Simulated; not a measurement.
**The cluster B2N2− (doublet): a short trajectory**

Aim: follow the cluster B2N2− (doublet) for 15 steps with a Langevin thermostat (300 K) and see how far bonds stretch and how energy moves between motion and potential.

Method: revPBE/def2-SVP with D3(BJ) dispersion; program: unnamed code, Gaussian basis.

## Step 1: Structure used throughout

The geometry comes from an earlier relaxation with PBE0-D4 in a triple-zeta def2 set; it is a stationary point.

4 atoms, charge -1, spin multiplicity 2.

Atoms are counted from 1 here; the program's logs count them from 0.

Bond lengths: B1–N4 1.315 Å, B2–N3 1.333 Å, B2–N4 1.331 Å. Angles: N3–B2–N4 180.0°, B1–N4–B2 179.9°.

## Step 2: Dynamics

in.yaml

```yaml
crystal:
  periodic: [false, false, false]
  atoms:
    - {symbol: B, position_ang: [0.867828, 0.286173, 1.762248]}
    - {symbol: B, position_ang: [-0.288961, -0.095293, -0.586754]}
    - {symbol: N, position_ang: [-0.872439, -0.287574, -1.770015]}
    - {symbol: N, position_ang: [0.293572, 0.096684, 0.594511]}
basis:
  gaussian: {orbitals: def2-SVP}
total_charge: -1
magnetization: {spin_polarized: false, initial_magnetization: 1}
hamiltonian: {xc: {name: revPBE}, dispersion: d3bj}
md: {timestep: 0.5 fs, n_steps: 15, ensemble: nvt_langevin, temperature: 300, initial_velocities: maxwell_boltzmann, friction: 0.01, seed: 384}
scf: {omitted_lower_state_checks: [starts]}
```

The run is started by

```
dft run in.yaml --threads 4 --pin off --events-out ev --progress --plain --max-ram 3916MiB
```

Log:

```text
Functional definition: revPBE
  name "revPBE"
  cite "Zhang & Yang, Phys. Rev. Lett. 80, 890 (1998) doi:10.1103/PhysRevLett.80.890"
  cite "Perdew, Burke & Ernzerhof, Phys. Rev. Lett. 77, 3865 (1996) doi:10.1103/PhysRevLett.77.3865"
  parameter kappa = 1.245
  parameter beta = 0.06672455060314922
  exchange = pbe_x(kappa = kappa, mu = beta*pi^2/3)
  correlation = pbe_c(beta = beta)
these checks for a lower state are left out or cut short: starts
652 factors; their error is unknown
mean field evaluation 1: about -4325.0268 eV, gradient 2.8e1 eV
mean field evaluation 2: about -4318.5996 eV, gradient 4.9e1 eV
mean field evaluation 4: about -4322.3860 eV, gradient 3.2e1 eV
mean field evaluation 8: about -4326.7766 eV, gradient 7.7e0 eV
mean field evaluation 16: about -4327.0190 eV, gradient 1.6e-3 eV
mean field evaluation 32: about -4327.0190 eV, gradient 1.5e-2 eV
mean field -4327.01904229 eV, -159.0150168454 hartree, gradient 1.3e-10 eV, S^2 0.750000; 0 other end points of the search recorded, 0 dependent functions left out
the calculation of the forces begins
reference -4327.01907735 eV, -159.0150181338 hartree; 13, 12 occupied and 43, 44 virtual orbitals, 652 factors
md step     0: t =     0.00 fs  T =   225.0 K  F+E_penalty+E_count = -4327.21286689 eV  E_kin = 0.116334 eV  (302 SCF iters)
these checks for a lower state are left out or cut short: starts, cluster_reference, orbital_swaps, neighbouring_geometries, increment
652 factors; their error is unknown
mean field evaluation 64: about -4327.0202 eV, gradient 1.4e-3 eV
mean field -4327.02022107 eV, -159.0150601647 hartree, gradient 2.6e-10 eV, S^2 0.750000; 0 other end points of the search recorded, 0 dependent functions left out
the calculation of the forces begins
reference -4327.02025603 eV, -159.0150614496 hartree; 13, 12 occupied and 43, 44 virtual orbitals, 652 factors
WARN: at step 1 the energy moved -1.2 meV off the work of the forces, which amounts to -1.155 K. Such steps counted: 1; another is reported when that count doubles or it is the largest. The electronic state may have changed, which in a crystal more k-points or another scf.occupations.width can prevent. At a collision, shorten md.timestep. If it recurs at most steps, use a smearing in place of tetrahedra, or tighten scf.convergence.dr2_threshold (accuracy in a Gaussian basis)
md step     1: t =     0.50 fs  T =   254.4 K  F+E_penalty+E_count = -4327.21416827 eV  E_kin = 0.131519 eV  (292 SCF iters)
these checks for a lower state are left out or cut short: starts, cluster_reference, orbital_swaps, neighbouring_geometries, increment
652 factors; their error is unknown
mean field evaluation 96: about -4327.0211 eV, gradient 5.5e-5 eV
mean field -4327.02109942 eV, -159.0150924434 hartree, gradient 6.3e-10 eV, S^2 0.750000; 0 other end points of the search recorded, 0 dependent functions left out
the calculation of the forces begins
reference -4327.02113429 eV, -159.0150937250 hartree; 13, 12 occupied and 43, 44 virtual orbitals, 652 factors
md step     2: t =     1.00 fs  T =   225.7 K  F+E_penalty+E_count = -4327.21516220 eV  E_kin = 0.116700 eV  (141 SCF iters)
these checks for a lower state are left out or cut short: starts, cluster_reference, orbital_swaps, neighbouring_geometries, increment
652 factors; their error is unknown
mean field -4327.02131052 eV, -159.0151002013 hartree, gradient 1.3e-9 eV, S^2 0.750000; 0 other end points of the search recorded, 0 dependent functions left out
the calculation of the forces begins
reference -4327.02134531 eV, -159.0151014797 hartree; 13, 12 occupied and 43, 44 virtual orbitals, 652 factors
md step     3: t =     1.50 fs  T =   234.1 K  F+E_penalty+E_count = -4327.21547024 eV  E_kin = 0.121045 eV  (129 SCF iters)
these checks for a lower state are left out or cut short: starts, cluster_reference, orbital_swaps, neighbouring_geometries, increment
652 factors; their error is unknown
mean field evaluation 128: about -4327.0410 eV, gradient 5.0e-1 eV
mean field -4327.02060270 eV, -159.0150741895 hartree, gradient 3.8e-9 eV, S^2 0.750000; 0 other end points of the search recorded, 0 dependent functions left out
the calculation of the forces begins
reference -4327.02063741 eV, -159.0150754650 hartree; 13, 12 occupied and 43, 44 virtual orbitals, 652 factors
md step     4: t =     2.00 fs  T =   220.9 K  F+E_penalty+E_count = -4327.21484852 eV  E_kin = 0.114238 eV  (134 SCF iters)
these checks for a lower state are left out or cut short: starts, cluster_reference, orbital_swaps, neighbouring_geometries, increment
652 factors; their error is unknown
mean field evaluation 160: about -4327.0189 eV, gradient 3.0e-5 eV
mean field -4327.01888585 eV, -159.0150110964 hartree, gradient 6.0e-9 eV, S^2 0.750000; 0 other end points of the search recorded, 0 dependent functions left out
the calculation of the forces begins
reference -4327.01892050 eV, -159.0150123695 hartree; 13, 12 occupied and 43, 44 virtual orbitals, 652 factors
md step     5: t =     2.50 fs  T =   202.6 K  F+E_penalty+E_count = -4327.21320933 eV  E_kin = 0.104750 eV  (152 SCF iters)
these checks for a lower state are left out or cut short: starts, cluster_reference, orbital_swaps, neighbouring_geometries, increment
652 factors; their error is unknown
mean field evaluation 192: about -4327.0168 eV, gradient 2.2e-4 eV
mean field -4327.01676814 eV, -159.0149332718 hartree, gradient 1.0e-8 eV, S^2 0.750000; 0 other end points of the search recorded, 0 dependent functions left out
the calculation of the forces begins
reference -4327.01680273 eV, -159.0149345428 hartree; 13, 12 occupied and 43, 44 virtual orbitals, 652 factors
md step     6: t =     3.00 fs  T =   194.0 K  F+E_penalty+E_count = -4327.21115203 eV  E_kin = 0.100309 eV  (139 SCF iters)
these checks for a lower state are left out or cut short: starts, cluster_reference, orbital_swaps, neighbouring_geometries, increment
652 factors; their error is unknown
mean field evaluation 224: about -4327.0143 eV, gradient 9.8e-6 eV
mean field -4327.01432179 eV, -159.0148433701 hartree, gradient 1.3e-8 eV, S^2 0.750000; 0 other end points of the search recorded, 0 dependent functions left out
the calculation of the forces begins
reference -4327.01435633 eV, -159.0148446394 hartree; 13, 12 occupied and 43, 44 virtual orbitals, 652 factors
md step     7: t =     3.50 fs  T =   199.8 K  F+E_penalty+E_count = -4327.20875268 eV  E_kin = 0.103317 eV  (123 SCF iters)
these checks for a lower state are left out or cut short: starts, cluster_reference, orbital_swaps, neighbouring_geometries, increment
652 factors; their error is unknown
mean field evaluation 256: about -4327.0118 eV, gradient 3.6e-9 eV
mean field -4327.01178801 eV, -159.0147502555 hartree, gradient 1.5e-8 eV, S^2 0.750000; 0 other end points of the search recorded, 0 dependent functions left out
the calculation of the forces begins
reference -4327.01182252 eV, -159.0147515235 hartree; 13, 12 occupied and 43, 44 virtual orbitals, 652 factors
md step     8: t =     4.00 fs  T =   183.4 K  F+E_penalty+E_count = -4327.20625676 eV  E_kin = 0.094832 eV  (131 SCF iters)
these checks for a lower state are left out or cut short: starts, cluster_reference, orbital_swaps, neighbouring_geometries, increment
652 factors; their error is unknown
mean field -4327.00968321 eV, -159.0146729054 hartree, gradient 2.0e-8 eV, S^2 0.750000; 0 other end points of the search recorded, 0 dependent functions left out
the calculation of the forces begins
reference -4327.00971769 eV, -159.0146741724 hartree; 13, 12 occupied and 43, 44 virtual orbitals, 652 factors
md step     9: t =     4.50 fs  T =   180.0 K  F+E_penalty+E_count = -4327.20417573 eV  E_kin = 0.093057 eV  (122 SCF iters)
these checks for a lower state are left out or cut short: starts, cluster_reference, orbital_swaps, neighbouring_geometries, increment
652 factors; their error is unknown
mean field evaluation 288: about -4327.0081 eV, gradient 6.5e-5 eV
mean field -4327.00806110 eV, -159.0146132942 hartree, gradient 1.0e-8 eV, S^2 0.750000; 0 other end points of the search recorded, 0 dependent functions left out
the calculation of the forces begins
reference -4327.00809556 eV, -159.0146145606 hartree; 13, 12 occupied and 43, 44 virtual orbitals, 652 factors
md step    10: t =     5.00 fs  T =   187.3 K  F+E_penalty+E_count = -4327.20255820 eV  E_kin = 0.096855 eV  (119 SCF iters)
these checks for a lower state are left out or cut short: starts, cluster_reference, orbital_swaps, neighbouring_geometries, increment
652 factors; their error is unknown
mean field evaluation 320: about -4327.0075 eV, gradient 9.7e-5 eV
mean field -4327.00753020 eV, -159.0145937838 hartree, gradient 3.7e-8 eV, S^2 0.750000; 0 other end points of the search recorded, 0 dependent functions left out
the calculation of the forces begins
reference -4327.00756465 eV, -159.0145950498 hartree; 13, 12 occupied and 43, 44 virtual orbitals, 652 factors
md step    11: t =     5.50 fs  T =   166.7 K  F+E_penalty+E_count = -4327.20200391 eV  E_kin = 0.086177 eV  (113 SCF iters)
these checks for a lower state are left out or cut short: starts, cluster_reference, orbital_swaps, neighbouring_geometries, increment
652 factors; their error is unknown
mean field -4327.00821242 eV, -159.0146188550 hartree, gradient 3.3e-6 eV, S^2 0.750000; 0 other end points of the search recorded, 0 dependent functions left out
the calculation of the forces begins
reference -4327.00824687 eV, -159.0146201210 hartree; 13, 12 occupied and 43, 44 virtual orbitals, 652 factors
md step    12: t =     6.00 fs  T =   161.8 K  F+E_penalty+E_count = -4327.20264104 eV  E_kin = 0.083669 eV  (71 SCF iters)
these checks for a lower state are left out or cut short: starts, cluster_reference, orbital_swaps, neighbouring_geometries, increment
652 factors; their error is unknown
mean field evaluation 352: about -4327.0100 eV, gradient 2.3e-5 eV
mean field -4327.00997728 eV, -159.0146837125 hartree, gradient 1.1e-8 eV, S^2 0.750000; 0 other end points of the search recorded, 0 dependent functions left out
the calculation of the forces begins
reference -4327.01001174 eV, -159.0146849789 hartree; 13, 12 occupied and 43, 44 virtual orbitals, 652 factors
md step    13: t =     6.50 fs  T =   162.2 K  F+E_penalty+E_count = -4327.20434947 eV  E_kin = 0.083861 eV  (114 SCF iters)
these checks for a lower state are left out or cut short: starts, cluster_reference, orbital_swaps, neighbouring_geometries, increment
652 factors; their error is unknown
mean field -4327.01293678 eV, -159.0147924719 hartree, gradient 2.4e-6 eV, S^2 0.750000; 0 other end points of the search recorded, 0 dependent functions left out
the calculation of the forces begins
reference -4327.01297126 eV, -159.0147937391 hartree; 13, 12 occupied and 43, 44 virtual orbitals, 652 factors
md step    14: t =     7.00 fs  T =   154.1 K  F+E_penalty+E_count = -4327.20724267 eV  E_kin = 0.079697 eV  (70 SCF iters)
these checks for a lower state are left out or cut short: starts, cluster_reference, orbital_swaps, neighbouring_geometries, increment
652 factors; their error is unknown
mean field evaluation 384: about -4327.0392 eV, gradient 3.3e-1 eV
mean field -4327.01713990 eV, -159.0149469336 hartree, gradient 3.6e-8 eV, S^2 0.750000; 0 other end points of the search recorded, 0 dependent functions left out
the calculation of the forces begins
reference -4327.01717441 eV, -159.0149482020 hartree; 13, 12 occupied and 43, 44 virtual orbitals, 652 factors
these checks for a lower state are left out or cut short: starts
652 factors; their error is unknown
mean field -4327.01713990 eV, -159.0149469336 hartree, gradient 3.6e-8 eV, S^2 0.750000; 0 other end points of the search recorded, 0 dependent functions left out
the calculation of the forces begins
reference -4327.01717441 eV, -159.0149482020 hartree; 13, 12 occupied and 43, 44 virtual orbitals, 652 factors
md step    15: t =     7.50 fs  T =   164.3 K  F+E_penalty+E_count = -4327.21137048 eV  E_kin = 0.084934 eV  (24 SCF iters)
Total energy: -4327.21140499 eV, -159.0220860441 hartree
Atom 0 at     0.898309     0.256414     1.733822 Å, force     0.850195     0.138087     1.303434 eV/Å
Atom 1 at    -0.309292    -0.081410    -0.603578 Å, force     0.630945     0.068008     0.986222 eV/Å
Atom 2 at    -0.871912    -0.290821    -1.750404 Å, force    -0.735294    -0.209857    -1.444589 eV/Å
Atom 3 at     0.253407     0.125409     0.628896 Å, force    -0.745846     0.003762    -0.845067 eV/Å
Dipole moment:    -0.137394     0.020494    -0.102658 e Å
Checks for a lower state left out: starts
```

Wall time 25 s (4 threads of Arm Neoverse V2, shared host).

## Step 3: Frames and traces

Step by step, with energies from the first frame:

```
time (fs)  T (K)  potential (meV)  B2–N4 (Å)
      0.0    225              0.0      1.331
      0.5    254             -1.3      1.333
      1.0    226             -2.3      1.336
      1.5    234             -2.6      1.339
      2.0    221             -2.0      1.342
      2.5    203             -0.3      1.346
      3.0    194              1.7      1.349
      3.5    200              4.1      1.351
      4.0    183              6.6      1.354
      4.5    180              8.7      1.357
      5.0    187             10.3      1.360
      5.5    167             10.9      1.363
      6.0    162             10.2      1.365
      6.5    162              8.5      1.368
      7.0    154              5.6      1.369
      7.5    164              1.5      1.371
```

Positions (Å) and forces (eV/Å) at 7.5 fs:

```xyz
4

B     0.898    0.256    1.734    0.850    0.138    1.303
B    -0.309   -0.081   -0.604    0.631    0.068    0.986
N    -0.872   -0.291   -1.750   -0.735   -0.210   -1.445
N     0.253    0.125    0.629   -0.746    0.004   -0.845
```

## Step 4: Results

| quantity | value |
| --- | --- |
| length | 15 steps of 0.5 fs |
| temperature, first and last frame | 225, 164 K |
| temperature, second half | mean 170 K, from 154 to 187 K |
| swing of the potential | 13 meV |
| range of B2–N4 | 1.331 to 1.371 Å |

What this shows: The temperature starts at 225 K and ranges from 154 to 254 K; in so small a system it swings widely. The first value differs from the one set because the log counts other degrees of freedom than the draw of velocities did. B2–N4 swings as far as any bond, by 0.04 Å; no bond breaks. A run of 8 fs gives no averages.
